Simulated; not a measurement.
System: cubic perovskite SrTiO₃ (cubic form, which distorts at low temperature). Method: LDA (plane waves, PAW).

Numerical settings: plane-wave cutoff 520 eV, 6×6×6 k mesh, no spin polarisation, scalar-relativistic PAW data made under PBE.

Computed at the level's own relaxed cell.

Elastic tensor (GPa, Voigt notation, ions relaxed):

```
  383.2   111.0   111.0     0.0     0.0     0.0
  111.0   383.2   111.0     0.0     0.0     0.0
  111.0   111.0   383.2     0.0     0.0     0.0
    0.0     0.0     0.0   119.0     0.0     0.0
    0.0     0.0     0.0     0.0   119.0     0.0
    0.0     0.0     0.0     0.0     0.0   119.0
```

Work out the Voigt, Reuss and Hill averages of the bulk and shear moduli, Young's modulus and Poisson's ratio from the printed constants.

K_V = [C11 + C22 + C33 + 2(C12 + C13 + C23)]/9 = [1149.6 + 2 × 333.0]/9 = 201.7 GPa. G_V = [1149.6 − 333.0 + 3 × 357.0]/15 = 125.8 GPa. From the compliances S = C⁻¹, K_R = 201.7 and G_R = 125.3 GPa. Hill means: K = 201.7, G = 125.5 GPa. E = 9KG/(3K + G) = 312 GPa, ν = (3K − 2G)/(6K + 2G) = 0.24, K/G = 1.61.

Measured, for comparison: elastic constant C11 318 GPa, elastic constant C12 103 GPa, elastic constant C44 124 GPa (273 K, not corrected to a static lattice; as tabulated in Frostenson et al. (2021), arXiv:2109.07393). Computed less measured: elastic constant C11 +20 %, elastic constant C12 +8 %, elastic constant C44 -4.0 %.

Note: the relaxation could not lower the start's symmetry, so the cell can be a saddle point above a distorted one.

Static lattice: no zero-point or thermal effects.
